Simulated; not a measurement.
# Al2P (quartet): SPW92, PBE, r2SCAN, PBE0, B3LYP, r2SCANh over vertical spin and charge gaps and displaced geometries, cc-pVDZ, part 2 of 3

Gaussian basis; cc-pVDZ, all electrons in the functionals.

## Step 16: r2SCAN, displaced geometry v1

Contents of in.yaml:

```yaml
crystal:
  periodic: [false, false, false]
  atoms:
    - {symbol: Al, position_ang: [-0.014668, -0.673127, -1.311553]}
    - {symbol: P, position_ang: [-0.015501, 1.135131, 0.009994]}
    - {symbol: Al, position_ang: [0.032463, -0.629959, 1.300081]}
basis:
  gaussian: {orbitals: cc-pVDZ}
magnetization: {spin_polarized: true, initial_magnetization: 3}
hamiltonian: {xc: {name: r2SCAN}}
output: {forces: true}
```

The run is started by

```
dft run in.yaml --threads 1 --pin off --events-out ev --progress --plain --max-ram 2393MiB
```

Log:

```text
Functional definition: r2SCAN
  name "r2SCAN"
  cite "Furness, Kaplan, Ning, Perdew & Sun, J. Phys. Chem. Lett. 11, 8208 (2020) doi:10.1021/acs.jpclett.0c02405"
  cite "Furness, Kaplan, Ning, Perdew & Sun, J. Phys. Chem. Lett. 11, 9248 (2020) doi:10.1021/acs.jpclett.0c03077"
  parent r2scan
  parameter k0 = 0.174
  parameter k1 = 0.065
  parameter a1 = 4.9479
  exchange = r2scan_x(k0 = k0, k1 = k1, a1 = a1)
  correlation = r2scan_c
556 factors; integrals over basis functions are off by at most 6.1e-4 eV
mean field evaluation 1: about -22475.6600 eV, gradient 1.8e1 eV
mean field evaluation 2: about -22459.1149 eV, gradient 4.2e1 eV
mean field evaluation 4: about -22478.3632 eV, gradient 2.7e0 eV
mean field evaluation 8: about -22478.4317 eV, gradient 4.4e-2 eV
mean field evaluation 16: about -22478.4317 eV, gradient 4.0e-5 eV
mean field evaluation 32: about -22478.4317 eV, gradient 4.0e-5 eV
mean field -22478.43171972 eV, -826.0671292714 hartree, gradient 4.0e-5 eV, S^2 3.761796; 3 other end points of the search recorded, 0 dependent functions left out
the calculation of the forces begins
reference -22478.43173313 eV, -826.0671297642 hartree; 22, 19 occupied and 32, 35 virtual orbitals, 556 factors
Total energy: -22478.43173313 eV, -826.0671297642 hartree
Atom 0 at    -0.014668    -0.673127    -1.311553 Å, force    -0.004421    -0.324235    -0.487047 eV/Å
Atom 1 at    -0.015501     1.135131     0.009994 Å, force    -0.024615     1.220478    -0.424206 eV/Å
Atom 2 at     0.032463    -0.629959     1.300081 Å, force     0.029036    -0.896243     0.911253 eV/Å
Dipole moment:     0.005063    -0.381354    -0.011277 e Å
```

Run time: 18 s. Hardware: 1 thread of AMD EPYC, shared host.

From the report: ⟨S²⟩ of the determinant 3.762 (pure quartet: 3.75).

From charge 0, quartet: +1.4 kcal/mol.

## Step 17: r2SCAN, displaced geometry v2

Contents of in.yaml:

```yaml
crystal:
  periodic: [false, false, false]
  atoms:
    - {symbol: Al, position_ang: [0.088160, -0.660714, -1.338012]}
    - {symbol: P, position_ang: [-0.076715, 1.172059, 0.006282]}
    - {symbol: Al, position_ang: [-0.000094, -0.684764, 1.330801]}
basis:
  gaussian: {orbitals: cc-pVDZ}
magnetization: {spin_polarized: true, initial_magnetization: 3}
hamiltonian: {xc: {name: r2SCAN}}
```

The command is unchanged.

Log, shortened:

```text
Functional definition: r2SCAN
  name "r2SCAN"
  cite "Furness, Kaplan, Ning, Perdew & Sun, J. Phys. Chem. Lett. 11, 8208 (2020) doi:10.1021/acs.jpclett.0c02405"
  cite "Furness, Kaplan, Ning, Perdew & Sun, J. Phys. Chem. Lett. 11, 9248 (2020) doi:10.1021/acs.jpclett.0c03077"
  parent r2scan
[...]
556 factors; integrals over basis functions are off by at most 6.4e-4 eV
[...]
mean field -22478.49570331 eV, -826.0694806252 hartree, gradient 4.5e-5 eV, S^2 3.763458; 5 other end points of the search recorded, 0 dependent functions left out
reference -22478.49571676 eV, -826.0694811193 hartree; 22, 19 occupied and 32, 35 virtual orbitals, 556 factors
Total energy: -22478.49571676 eV, -826.0694811193 hartree
```

Run time: 18 s. Hardware: 1 thread of AMD EPYC, shared host.

From the report: ⟨S²⟩ of the determinant 3.763 (pure quartet: 3.75).

From charge 0, quartet: -0.1 kcal/mol.

## Step 18: PBE0, charge 0, quartet

Contents of in.yaml:

```yaml
crystal:
  periodic: [false, false, false]
  atoms:
    - {symbol: Al, position_ang: [0.000000, -0.665301, -1.332700]}
    - {symbol: P, position_ang: [0.000000, 1.159099, 0.000000]}
    - {symbol: Al, position_ang: [0.000000, -0.665301, 1.332700]}
basis:
  gaussian: {orbitals: cc-pVDZ}
magnetization: {spin_polarized: true, initial_magnetization: 3}
hamiltonian: {xc: {name: PBE0}}
output: {forces: true, orbitals: {seedname: orbitals}}
```

Launched as before.

Log:

```text
Functional definition: PBE0
  name "PBE0"
  cite "Adamo & Barone, J. Chem. Phys. 110, 6158 (1999) doi:10.1063/1.478522"
  cite "Perdew, Burke & Ernzerhof, Phys. Rev. Lett. 77, 3865 (1996) doi:10.1103/PhysRevLett.77.3865"
  parent pbe
  parameter a = 0.25
  parameter kappa = 0.804
  parameter beta = 0.06672455060314922
  exchange = (1 - a)*pbe_x(kappa = kappa, mu = beta*pi^2/3) + a*exact_x
  correlation = pbe_c(beta = beta)
556 factors; integrals over basis functions are off by at most 7.3e-4 eV
mean field evaluation 1: about -22468.9064 eV, gradient 1.5e1 eV
mean field evaluation 2: about -22462.8192 eV, gradient 2.9e1 eV
mean field evaluation 4: about -22470.8868 eV, gradient 1.3e0 eV
mean field evaluation 8: about -22470.9816 eV, gradient 3.2e-2 eV
mean field evaluation 16: about -22470.9817 eV, gradient 2.8e-5 eV
mean field -22470.98169325 eV, -825.7933458486 hartree, gradient 3.1e-5 eV, S^2 3.761435; 1 other end points of the search recorded, 0 dependent functions left out
the calculation of the forces begins
reference -22470.98171773 eV, -825.7933467482 hartree; 22, 19 occupied and 32, 35 virtual orbitals, 556 factors
Total energy: -22470.98171773 eV, -825.7933467482 hartree
Atom 0 at     0.000000    -0.665301    -1.332700 Å, force     0.000000    -0.201046    -0.203369 eV/Å
Atom 1 at     0.000000     1.159099     0.000000 Å, force    -0.000000     0.402092    -0.000000 eV/Å
Atom 2 at     0.000000    -0.665301     1.332700 Å, force     0.000000    -0.201046     0.203369 eV/Å
Dipole moment:     0.000000    -0.379123     0.000000 e Å
```

It took 6.5 s on 1 thread of AMD EPYC, shared host.

From the report: ⟨S²⟩ of the determinant 3.761 (pure quartet: 3.75).

## Step 19: PBE0, charge 0, doublet

Edit in.yaml of step 18 so:

```diff
@@ -8,3 +8,3 @@
   gaussian: {orbitals: cc-pVDZ}
-magnetization: {spin_polarized: true, initial_magnetization: 3}
+magnetization: {spin_polarized: true, initial_magnetization: 1}
 hamiltonian: {xc: {name: PBE0}}
```

Launched as before.

Log:

```text
Functional definition: PBE0
  name "PBE0"
  cite "Adamo & Barone, J. Chem. Phys. 110, 6158 (1999) doi:10.1063/1.478522"
  cite "Perdew, Burke & Ernzerhof, Phys. Rev. Lett. 77, 3865 (1996) doi:10.1103/PhysRevLett.77.3865"
  parent pbe
  parameter a = 0.25
  parameter kappa = 0.804
  parameter beta = 0.06672455060314922
  exchange = (1 - a)*pbe_x(kappa = kappa, mu = beta*pi^2/3) + a*exact_x
  correlation = pbe_c(beta = beta)
556 factors; integrals over basis functions are off by at most 7.3e-4 eV
mean field evaluation 1: about -22468.4230 eV, gradient 1.9e1 eV
mean field evaluation 2: about -22450.1436 eV, gradient 4.6e1 eV
mean field evaluation 4: about -22471.5723 eV, gradient 2.9e0 eV
mean field evaluation 8: about -22471.7245 eV, gradient 1.2e-1 eV
mean field evaluation 16: about -22471.7275 eV, gradient 5.0e-3 eV
mean field evaluation 32: about -22471.7109 eV, gradient 3.3e-1 eV
mean field -22471.72754613 eV, -825.8207554363 hartree, gradient 2.1e-5 eV, S^2 0.801154; 5 other end points of the search recorded, 0 dependent functions left out
the calculation of the forces begins
reference -22471.72756878 eV, -825.8207562688 hartree; 21, 20 occupied and 33, 34 virtual orbitals, 556 factors
Total energy: -22471.72756878 eV, -825.8207562688 hartree
Atom 0 at     0.000000    -0.665301    -1.332700 Å, force     0.000000    -0.042179    -0.168455 eV/Å
Atom 1 at     0.000000     1.159099     0.000000 Å, force    -0.000000     0.084359    -0.000000 eV/Å
Atom 2 at     0.000000    -0.665301     1.332700 Å, force     0.000000    -0.042179     0.168455 eV/Å
Dipole moment:     0.000000    -0.300128     0.000000 e Å
```

Wall time 10 s (1 thread of AMD EPYC, shared host).

From the report: ⟨S²⟩ of the determinant 0.801 (pure doublet: 0.75).

From charge 0, quartet: -17.2 kcal/mol.

## Step 20: PBE0, charge 0, sextet

Edit in.yaml of step 19 so:

```diff
@@ -8,3 +8,3 @@
   gaussian: {orbitals: cc-pVDZ}
-magnetization: {spin_polarized: true, initial_magnetization: 1}
+magnetization: {spin_polarized: true, initial_magnetization: 5}
 hamiltonian: {xc: {name: PBE0}}
```

Launched as before.

Log:

```text
Functional definition: PBE0
  name "PBE0"
  cite "Adamo & Barone, J. Chem. Phys. 110, 6158 (1999) doi:10.1063/1.478522"
  cite "Perdew, Burke & Ernzerhof, Phys. Rev. Lett. 77, 3865 (1996) doi:10.1103/PhysRevLett.77.3865"
  parent pbe
  parameter a = 0.25
  parameter kappa = 0.804
  parameter beta = 0.06672455060314922
  exchange = (1 - a)*pbe_x(kappa = kappa, mu = beta*pi^2/3) + a*exact_x
  correlation = pbe_c(beta = beta)
556 factors; integrals over basis functions are off by at most 7.3e-4 eV
mean field evaluation 1: about -22467.6887 eV, gradient 7.5e0 eV
mean field evaluation 2: about -22467.8412 eV, gradient 6.9e0 eV
mean field evaluation 4: about -22468.3162 eV, gradient 6.9e-1 eV
mean field evaluation 8: about -22468.4136 eV, gradient 1.9e-2 eV
mean field evaluation 16: about -22468.4136 eV, gradient 4.0e-5 eV
mean field -22468.41359359 eV, -825.6989699266 hartree, gradient 3.9e-5 eV, S^2 8.755960; 1 other end points of the search recorded, 0 dependent functions left out
the calculation of the forces begins
reference -22468.41361970 eV, -825.6989708863 hartree; 23, 18 occupied and 31, 36 virtual orbitals, 556 factors
Total energy: -22468.41361970 eV, -825.6989708863 hartree
Atom 0 at     0.000000    -0.665301    -1.332700 Å, force     0.000000    -1.814391    -0.693290 eV/Å
Atom 1 at     0.000000     1.159099     0.000000 Å, force    -0.000000     3.628782     0.000000 eV/Å
Atom 2 at     0.000000    -0.665301     1.332700 Å, force     0.000000    -1.814391     0.693290 eV/Å
Dipole moment:     0.000000    -0.034031     0.000000 e Å
```

It took 8 s on 1 thread of AMD EPYC, shared host.

From the report: ⟨S²⟩ of the determinant 8.756 (pure sextet: 8.75).

From charge 0, quartet: +59.2 kcal/mol.

## Step 21: PBE0, charge 1, triplet

Edit in.yaml of step 20 so:

```diff
@@ -8,3 +8,4 @@
   gaussian: {orbitals: cc-pVDZ}
-magnetization: {spin_polarized: true, initial_magnetization: 5}
+total_charge: 1
+magnetization: {spin_polarized: true, initial_magnetization: 2}
 hamiltonian: {xc: {name: PBE0}}
```

Same command.

Log:

```text
Functional definition: PBE0
  name "PBE0"
  cite "Adamo & Barone, J. Chem. Phys. 110, 6158 (1999) doi:10.1063/1.478522"
  cite "Perdew, Burke & Ernzerhof, Phys. Rev. Lett. 77, 3865 (1996) doi:10.1103/PhysRevLett.77.3865"
  parent pbe
  parameter a = 0.25
  parameter kappa = 0.804
  parameter beta = 0.06672455060314922
  exchange = (1 - a)*pbe_x(kappa = kappa, mu = beta*pi^2/3) + a*exact_x
  correlation = pbe_c(beta = beta)
556 factors; integrals over basis functions are off by at most 7.3e-4 eV
mean field evaluation 1: about -22456.1228 eV, gradient 3.0e1 eV
mean field evaluation 2: about -22419.3749 eV, gradient 6.0e1 eV
mean field evaluation 4: about -22463.8823 eV, gradient 6.2e0 eV
mean field evaluation 8: about -22464.3146 eV, gradient 4.6e-2 eV
mean field evaluation 16: about -22464.3148 eV, gradient 5.2e-4 eV
mean field -22464.31475823 eV, -825.5483405054 hartree, gradient 9.6e-6 eV, S^2 2.023155; 1 other end points of the search recorded, 0 dependent functions left out
the calculation of the forces begins
reference -22464.31478322 eV, -825.5483414239 hartree; 21, 19 occupied and 33, 35 virtual orbitals, 556 factors
Total energy: -22464.31478322 eV, -825.5483414239 hartree
Atom 0 at     0.000000    -0.665301    -1.332700 Å, force     0.000000     0.065473    -0.822771 eV/Å
Atom 1 at     0.000000     1.159099     0.000000 Å, force    -0.000000    -0.130946    -0.000000 eV/Å
Atom 2 at     0.000000    -0.665301     1.332700 Å, force     0.000000     0.065473     0.822771 eV/Å
Dipole moment:     0.000000    -0.638277     0.000000 e Å
```

Wall time 8.6 s (1 thread of AMD EPYC, shared host).

From the report: ⟨S²⟩ of the determinant 2.023 (pure triplet: 2.00).

From charge 0, quartet: +153.7 kcal/mol.

## Step 22: PBE0, charge 1, quintet

Edit in.yaml of step 21 so:

```diff
@@ -9,4 +9,4 @@
 total_charge: 1
-magnetization: {spin_polarized: true, initial_magnetization: 2}
+magnetization: {spin_polarized: true, initial_magnetization: 4}
 hamiltonian: {xc: {name: PBE0}}
-output: {forces: true, orbitals: {seedname: orbitals}}
+output: {orbitals: {seedname: orbitals}}
```

Launched as before.

Log, shortened:

```text
Functional definition: PBE0
  name "PBE0"
  cite "Adamo & Barone, J. Chem. Phys. 110, 6158 (1999) doi:10.1063/1.478522"
  cite "Perdew, Burke & Ernzerhof, Phys. Rev. Lett. 77, 3865 (1996) doi:10.1103/PhysRevLett.77.3865"
  parent pbe
[...]
556 factors; integrals over basis functions are off by at most 7.3e-4 eV
[...]
mean field -22462.75314367 eV, -825.4909522291 hartree, gradient 4.5e-5 eV, S^2 6.007450; 0 other end points of the search recorded, 0 dependent functions left out
reference -22462.75317119 eV, -825.4909532405 hartree; 22, 18 occupied and 32, 36 virtual orbitals, 556 factors
Total energy: -22462.75317119 eV, -825.4909532405 hartree
```

It took 6 s on 1 thread of AMD EPYC, shared host.

From the report: ⟨S²⟩ of the determinant 6.007 (pure quintet: 6.00).

From charge 0, quartet: +189.8 kcal/mol.

The fields below are evaluated on a grid from the run's orbitals.

Frontier orbitals at PBE0/cc-pVDZ (alpha spin), with the share of their density that lies nearest to each atom:

```tsv
orbital	energy (eV)	lies on
HOMO-1	-11.72	Al1, Al3 about 34 % each; P2 31 %
HOMO	-10.19	Al1, Al3 about 45 % each; P2 9 %
LUMO	-7.41	Al1, Al3 about 40 % each; P2 21 %
```

ELF in a plane through or near 3 of the atoms.

Ten even steps from ' ' (0.00) to '@' (0.99):
```
                                                        
                      ..::::::::..                      
                  ..::--++++++++--::..                  
                ..--++##%%%%%%%%##++--..                
              ..--++##@@@@@@@@@@@@%%++--..              
              ::==##%%%%++::::++%%%%##==::              
            ..::++##%%**..**++::**%%##++::..            
      ....::--==**%%%%++..%%##--++%%%%**==--::....      
  ..--==++******####%%%%**::--++%%%%####******++++--..  
  --**%%%%%%##--....::++##****##++::....--**%%%%%%**--  
..==%%@@@@@@==..--++--..++****==..--**==..==%%@@@@%%==..
..++@@@@@@%%..::######::--####--::##++%%----%%@@@@@@**..
..++@@@@@@@@==..==**--..++%%%%++..==**++..==@@@@@@@@++..
  --##@@@@@@@@++::..::**%%@@%%%%++::..::++@@@@@@@@##--  
  ..++%%@@@@@@%%##**##%%%%%%%%%%%%##**##%%@@@@@@%%++..  
    ..--**##%%##########********##########%%##**--..    
        ..::--------------------------------::..        
                                                        
                                                        
                                                        
```
The map spans 7.9 Å across and 7.6 Å up, centred on the molecule. Atoms in the plane (x, y in Å): Al1 (-1.3, -0.6), P2 (0.0, 1.2), Al3 (1.3, -0.6).

log10 of the density (e/Å³) in the same plane.

Values, 10 rows by 14 columns:
```
-4.0 -4.0 -4.0 -4.0 -3.7 -3.2 -2.9 -2.8 -3.0 -3.4 -4.0 -4.0 -4.0 -4.0
-4.0 -4.0 -4.0 -3.3 -2.6 -2.1 -1.8 -1.7 -1.9 -2.3 -2.9 -3.6 -4.0 -4.0
-4.0 -3.5 -3.0 -2.4 -1.7 -1.0 -0.5 -0.4 -0.7 -1.3 -2.0 -2.7 -3.3 -3.7
-3.4 -2.9 -2.4 -1.8 -1.2 -0.4  0.2  1.4 -0.2 -0.8 -1.5 -2.1 -2.7 -3.1
-2.8 -2.2 -1.6 -1.1 -0.7 -0.3 -0.1  0.0 -0.2 -0.5 -0.9 -1.4 -1.9 -2.5
-2.6 -1.9 -1.2 -0.7  0.3  0.3 -0.4 -0.4 -0.3  0.6 -0.3 -0.9 -1.5 -2.2
-2.6 -1.8 -1.1 -0.7  0.5  0.4 -0.6 -0.6 -0.3  0.9 -0.3 -0.9 -1.5 -2.2
-2.9 -2.2 -1.6 -1.1 -0.9 -0.9 -1.0 -1.0 -0.9 -0.9 -1.0 -1.3 -1.9 -2.6
-3.5 -3.0 -2.5 -2.2 -2.0 -1.9 -1.9 -1.9 -1.9 -1.9 -2.0 -2.3 -2.8 -3.2
-4.0 -3.7 -3.3 -3.1 -2.9 -2.8 -2.7 -2.7 -2.8 -2.8 -3.0 -3.2 -3.5 -3.9
```
The map spans 7.9 Å across and 7.6 Å up, centred on the molecule. Atoms in the plane (x, y in Å): Al1 (-1.3, -0.6), P2 (0.0, 1.2), Al3 (1.3, -0.6).

On the surface of density 0.002 e/bohr³ the electrostatic potential runs from 4.34 V near P2 to 7.13 V near Al3.

The spin density lies nearest to P2 38 %; Al1, Al3 about 31 % each.

## Step 23: PBE0, displaced geometry v1

Contents of in.yaml:

```yaml
crystal:
  periodic: [false, false, false]
  atoms:
    - {symbol: Al, position_ang: [-0.014668, -0.673127, -1.311553]}
    - {symbol: P, position_ang: [-0.015501, 1.135131, 0.009994]}
    - {symbol: Al, position_ang: [0.032463, -0.629959, 1.300081]}
basis:
  gaussian: {orbitals: cc-pVDZ}
magnetization: {spin_polarized: true, initial_magnetization: 3}
hamiltonian: {xc: {name: PBE0}}
output: {forces: true, orbitals: {seedname: orbitals}}
```

Launched as before.

Log:

```text
Functional definition: PBE0
  name "PBE0"
  cite "Adamo & Barone, J. Chem. Phys. 110, 6158 (1999) doi:10.1063/1.478522"
  cite "Perdew, Burke & Ernzerhof, Phys. Rev. Lett. 77, 3865 (1996) doi:10.1103/PhysRevLett.77.3865"
  parent pbe
  parameter a = 0.25
  parameter kappa = 0.804
  parameter beta = 0.06672455060314922
  exchange = (1 - a)*pbe_x(kappa = kappa, mu = beta*pi^2/3) + a*exact_x
  correlation = pbe_c(beta = beta)
556 factors; integrals over basis functions are off by at most 6.1e-4 eV
mean field evaluation 1: about -22468.7868 eV, gradient 1.5e1 eV
mean field evaluation 2: about -22463.1224 eV, gradient 2.8e1 eV
mean field evaluation 4: about -22470.8177 eV, gradient 1.3e0 eV
mean field evaluation 8: about -22470.9180 eV, gradient 5.5e-2 eV
mean field evaluation 16: about -22470.9181 eV, gradient 2.4e-4 eV
mean field -22470.91811824 eV, -825.7910095099 hartree, gradient 1.4e-5 eV, S^2 3.760589; 1 other end points of the search recorded, 0 dependent functions left out
the calculation of the forces begins
reference -22470.91814275 eV, -825.7910104107 hartree; 22, 19 occupied and 32, 35 virtual orbitals, 556 factors
Total energy: -22470.91814275 eV, -825.7910104107 hartree
Atom 0 at    -0.014668    -0.673127    -1.311553 Å, force    -0.004359    -0.356364    -0.507973 eV/Å
Atom 1 at    -0.015501     1.135131     0.009994 Å, force    -0.025308     1.277609    -0.418937 eV/Å
Atom 2 at     0.032463    -0.629959     1.300081 Å, force     0.029668    -0.921245     0.926909 eV/Å
Dipole moment:     0.004862    -0.365819    -0.010517 e Å
```

It took 6.5 s on 1 thread of AMD EPYC, shared host.

From the report: ⟨S²⟩ of the determinant 3.761 (pure quartet: 3.75).

From charge 0, quartet: +1.5 kcal/mol.

(Part 2 of 3 ends here.)
